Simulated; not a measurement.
# P3H (quintet): the correlation ladder, cc-pVDZ

How much of the correlation energy of P3H (quintet) does each wave-function method recover here?

The runs use an electronic-structure code, Gaussian basis; cc-pVDZ, core rule «outside noble gas», up to 15 orbitals frozen.

The runs, in order: UHF; CCSD(T) on ROHF; CCSD(T) on UHF; BCCD(T) on ROHF; CISD as a restricted active space (open shells left free, so some higher excitations enter); CCSDT(Q) on ROHF; CCSDT(Q) on UHF; CASSCF and MRCISD+Q, 10 electrons in 10 orbitals; CASSCF and NEVPT2, 10 electrons in 10 orbitals.

24 further runs of the same task are left out: 2 for a known fault of the program, 8 that didn't finish, 14 set aside as unsound or not needed. Runs told in other sessions of the task aren't counted.

**1. What is computed**

The geometry is a PBE0/def2-TZVP stationary point (not a proven minimum) of the parent state, kept for this charge and spin.

4 atoms, charge 0, spin multiplicity 5.

Atoms are counted from 1 here; the program's logs count them from 0.

Bond lengths: P1–P2 2.053 Å, P2–P3 2.103 Å, P3–H4 1.429 Å. Angles: P1–P2–P3 100.7°, P2–P3–H4 93.1°.

Geometry (Å):

```xyz
4
charge 0, multiplicity 5
P     0.00000   -0.42069    1.62473
P     0.00000    0.87766    0.03439
P     0.00000   -0.47542   -1.57604
H     0.00000    0.56708   -2.55302
```

In the tables R marks a restricted open-shell determinant and U an unrestricted one; 'valence' is the active space of 10 electrons in 10 orbitals; energies count from the table's Hartree-Fock row.

**2. UHF**

in.yaml

```yaml
crystal:
  periodic: [false, false, false]
  atoms:
    - {symbol: P, position_ang: [0.000000, -0.420687, 1.624731]}
    - {symbol: P, position_ang: [0.000000, 0.877658, 0.034390]}
    - {symbol: P, position_ang: [0.000000, -0.475425, -1.576041]}
    - {symbol: H, position_ang: [0.000000, 0.567083, -2.553023]}
basis:
  gaussian: {orbitals: cc-pVDZ}
magnetization: {spin_polarized: true, initial_magnetization: 4}
hamiltonian: {xc: hf}
output: {orbitals: {seedname: orbitals}}
```

The run is started by

```console
$ dft run in.yaml --threads 1 --pin off --events-out ev --progress --plain --max-ram 2393MiB
```

What it wrote:

```text
Functional definition: HF
  name "HF"
  cite "Fock, Z. Phys. 61, 126 (1930) doi:10.1007/BF01340294"
  parent pbe
  exchange = exact_x
  correlation = 0
623 factors; integrals over basis functions are off by at most 1.3e-3 eV
mean field evaluation 1: about -27827.2656 eV, gradient 8.4e0 eV
mean field evaluation 2: about -27827.3172 eV, gradient 8.4e0 eV
mean field evaluation 4: about -27828.6030 eV, gradient 1.9e0 eV
mean field evaluation 8: about -27828.7558 eV, gradient 2.9e-1 eV
mean field evaluation 16: about -27828.7903 eV, gradient 5.5e-1 eV
mean field evaluation 32: about -27828.8096 eV, gradient 3.4e0 eV
mean field evaluation 64: about -27828.8287 eV, gradient 4.1e0 eV
mean field evaluation 96: about -27829.1358 eV, gradient 7.4e-6 eV
mean field -27829.13576775 eV, -1022.7018761991 hartree, gradient 7.4e-6 eV, S^2 6.050881; 2 other end points of the search recorded, 0 dependent functions left out
reference -27829.13576775 eV, -1022.7018761991 hartree; 25, 21 occupied and 34, 38 virtual orbitals, 623 factors
Total energy: -27829.13576775 eV, -1022.7018761991 hartree
```

Run time: 2.8 s. Hardware: 1 thread of Arm Neoverse V1, shared host.

From the report: ⟨S²⟩ of the determinant 6.051 (pure quintet: 6.00).

**3. CCSD(T) on ROHF**

in.yaml: that of step 2 with these lines changed.

```diff
@@ -9,4 +9,3 @@
   gaussian: {orbitals: cc-pVDZ}
-magnetization: {spin_polarized: true, initial_magnetization: 4}
-hamiltonian: {xc: hf}
-output: {orbitals: {seedname: orbitals}}
+magnetization: {spin_polarized: false, initial_magnetization: 4}
+correlation: {method: ccsd_t, electrons: outside_noble_gas}
```

Launched as before.

What it wrote, shortened:

```text
Functional definition: HF
  name "HF"
  cite "Fock, Z. Phys. 61, 126 (1930) doi:10.1007/BF01340294"
  parent pbe
[...]
623 factors; integrals over basis functions are off by at most 1.3e-3 eV
[...]
mean field -27828.72942447 eV, -1022.6869433590 hartree, gradient 4.7e-10 eV, S^2 6.000000; 13 other end points of the search recorded, 0 dependent functions left out
[...]
determinant -27828.72942447 eV, -1022.6869433590 hartree, with singles and doubles -27837.54156966 eV, -1023.0107837218 hartree
determinant -27828.72942383 eV, -1022.6869433356 hartree, with singles and doubles -27837.54125713 eV, -1023.0107722364 hartree
determinant -27828.38152541 eV, -1022.6741583042 hartree, with singles and doubles -27837.67316943 eV, -1023.0156199239 hartree
determinant -27826.60420857 eV, -1022.6088431153 hartree, with singles and doubles -27836.18231065 eV, -1022.9608318742 hartree
determinant -27825.77996549 eV, -1022.5785527408 hartree, with singles and doubles -27834.83722836 eV, -1022.9114010117 hartree
determinant -27828.72942447 eV, -1022.6869433590 hartree, with singles and doubles -27837.54149027 eV, -1023.0107808042 hartree
determinant -27828.72942383 eV, -1022.6869433356 hartree, with singles and doubles -27837.54150558 eV, -1023.0107813669 hartree
determinant -27828.38152541 eV, -1022.6741583042 hartree, with singles and doubles -27837.67481043 eV, -1023.0156802295 hartree
15 core orbitals not correlated: weight in the atoms' cores, before any rotation towards them, 1.000 or more for the frozen orbitals, at most 0.000 for the correlated occupied ones
reference -27828.38152541 eV, -1022.6741583042 hartree; 10, 6 occupied and 34, 38 virtual orbitals, 623 factors
second order -7.91845739 eV of doubles, -0.21614075 eV of singles
cycle   1  -9.29327986 eV  change    5.2e-6 eV  update   4.8e-6
perturbative correction -0.40031721 eV, -0.0147113861 hartree
Total energy: -27838.07512247 eV, -1023.0303914259 hartree
```

Wall time 24 s (1 thread of Arm Neoverse V1, shared host).

From the report: correlation -9.6936 eV; T1 0.036; largest double amplitude 0.07.

**4. CCSD(T) on UHF**

in.yaml: that of step 3 with these lines changed.

```diff
@@ -9,3 +9,3 @@
   gaussian: {orbitals: cc-pVDZ}
-magnetization: {spin_polarized: false, initial_magnetization: 4}
+magnetization: {spin_polarized: true, initial_magnetization: 4}
 correlation: {method: ccsd_t, electrons: outside_noble_gas}
```

Launched as before.

What it wrote, shortened:

```text
Functional definition: HF
  name "HF"
  cite "Fock, Z. Phys. 61, 126 (1930) doi:10.1007/BF01340294"
  parent pbe
[...]
623 factors; integrals over basis functions are off by at most 1.3e-3 eV
[...]
mean field -27829.13576775 eV, -1022.7018761991 hartree, gradient 1.7e-6 eV, S^2 6.050881; 9 other end points of the search recorded, 0 dependent functions left out
determinant -27829.13576775 eV, -1022.7018761991 hartree, with singles and doubles -27837.55056689 eV, -1023.0111143637 hartree
determinant -27828.76126345 eV, -1022.6881134198 hartree, with singles and doubles -27837.68386147 eV, -1023.0160128492 hartree
determinant -27826.94270482 eV, -1022.6212826228 hartree, with singles and doubles -27836.19512192 eV, -1022.9613026798 hartree
determinant -27826.13457287 eV, -1022.5915843216 hartree, with singles and doubles -27834.83999408 eV, -1022.9115026502 hartree
determinant -27829.13576775 eV, -1022.7018761991 hartree, with singles and doubles -27837.55098893 eV, -1023.0111298734 hartree
determinant -27828.76126345 eV, -1022.6881134198 hartree, with singles and doubles -27837.68673787 eV, -1023.0161185549 hartree
15 core orbitals not correlated: weight in the atoms' cores, before any rotation towards them, 1.000 or more for the frozen orbitals, at most 0.000 for the correlated occupied ones
reference -27828.76126345 eV, -1022.6881134198 hartree; 10, 6 occupied and 34, 38 virtual orbitals, 623 factors
second order -7.62404590 eV of doubles, -0.00000000 eV of singles
cycle   1  -8.92547068 eV  change    3.7e-6 eV  update   5.1e-6
perturbative correction -0.38479487 eV, -0.0141409506 hartree
Total energy: -27838.07152899 eV, -1023.0302593678 hartree
```

Run time: 17 s. Hardware: 1 thread of Arm Neoverse V1, shared host.

From the report: ⟨S²⟩ of the determinant 6.054 (pure quintet: 6.00); correlation -9.3103 eV; T1 0.034; largest double amplitude 0.06.

**5. BCCD(T) on ROHF**

in.yaml: that of step 4 with these lines changed.

```diff
@@ -9,3 +9,3 @@
   gaussian: {orbitals: cc-pVDZ}
-magnetization: {spin_polarized: true, initial_magnetization: 4}
-correlation: {method: ccsd_t, electrons: outside_noble_gas}
+magnetization: {spin_polarized: false, initial_magnetization: 4}
+correlation: {method: bccd_t, electrons: outside_noble_gas}
```

Same command.

What it wrote, shortened:

```text
Functional definition: HF
  name "HF"
  cite "Fock, Z. Phys. 61, 126 (1930) doi:10.1007/BF01340294"
  parent pbe
[...]
623 factors; integrals over basis functions are off by at most 1.3e-3 eV
[...]
mean field -27828.72942447 eV, -1022.6869433590 hartree, gradient 4.7e-10 eV, S^2 6.000000; 13 other end points of the search recorded, 0 dependent functions left out
[...]
determinant -27828.72942447 eV, -1022.6869433590 hartree, with singles and doubles -27837.54156966 eV, -1023.0107837218 hartree
determinant -27828.72942383 eV, -1022.6869433356 hartree, with singles and doubles -27837.54125713 eV, -1023.0107722364 hartree
determinant -27828.38152541 eV, -1022.6741583042 hartree, with singles and doubles -27837.67316943 eV, -1023.0156199239 hartree
determinant -27826.60420857 eV, -1022.6088431153 hartree, with singles and doubles -27836.18231065 eV, -1022.9608318742 hartree
[...]
determinant -27828.72942447 eV, -1022.6869433590 hartree, with singles and doubles -27837.54149027 eV, -1023.0107808042 hartree
determinant -27828.72942383 eV, -1022.6869433356 hartree, with singles and doubles -27837.54150558 eV, -1023.0107813669 hartree
determinant -27828.38152541 eV, -1022.6741583042 hartree, with singles and doubles -27837.67481043 eV, -1023.0156802295 hartree
15 core orbitals not correlated: weight in the atoms' cores, before any rotation towards them, 1.000 or more for the frozen orbitals, at most 0.000 for the correlated occupied ones
reference -27828.38152541 eV, -1022.6741583042 hartree; 10, 6 occupied and 34, 38 virtual orbitals, 623 factors
second order -7.91845739 eV of doubles, -0.21614075 eV of singles
cycle   1  -9.28091364 eV  change    1.2e-2 eV  update   1.5e-2
[...]
cycle  13  -9.27770645 eV  change    2.3e-6 eV  update   1.3e-5
perturbative correction -0.42028507 eV, -0.0154451915 hartree
Total energy: -27838.07951693 eV, -1023.0305529190 hartree
```

Wall time 25 s (1 thread of Arm Neoverse V1, shared host).

From the report: correlation -9.6980 eV; largest double amplitude 0.07.

**6. CISD as a restricted active space (open shells left free, so some higher excitations enter)**

in.yaml: that of step 5 with these lines changed.

```diff
@@ -10,2 +10,2 @@
 magnetization: {spin_polarized: false, initial_magnetization: 4}
-correlation: {method: bccd_t, electrons: outside_noble_gas}
+correlation: {active_space: {ras: {orbitals: [6, 4, 34], electrons: 16, max_holes: 2, max_particles: 2}, fixed_orbitals: true}}
```

Launched as before.

What it wrote, shortened:

```text
Functional definition: HF
  name "HF"
  cite "Fock, Z. Phys. 61, 126 (1930) doi:10.1007/BF01340294"
  parent pbe
[...]
623 factors; integrals over basis functions are off by at most 1.3e-3 eV
[...]
mean field -27828.72942447 eV, -1022.6869433590 hartree, gradient 4.7e-10 eV, S^2 6.000000; 10 other end points of the search recorded, 0 dependent functions left out
reference -27828.72942447 eV, -1022.6869433590 hartree; 25, 21 occupied and 34, 38 virtual orbitals, 623 factors
state -27836.51583098 eV, -1022.9730885204 hartree
Total energy: -27836.51583098 eV, -1022.9730885204 hartree
```

Wall time 66 s (1 thread of Arm Neoverse V1, shared host); peak memory 0.26 GiB.

From the report: 1,110,419 determinants.

[end of part 1 of 2]
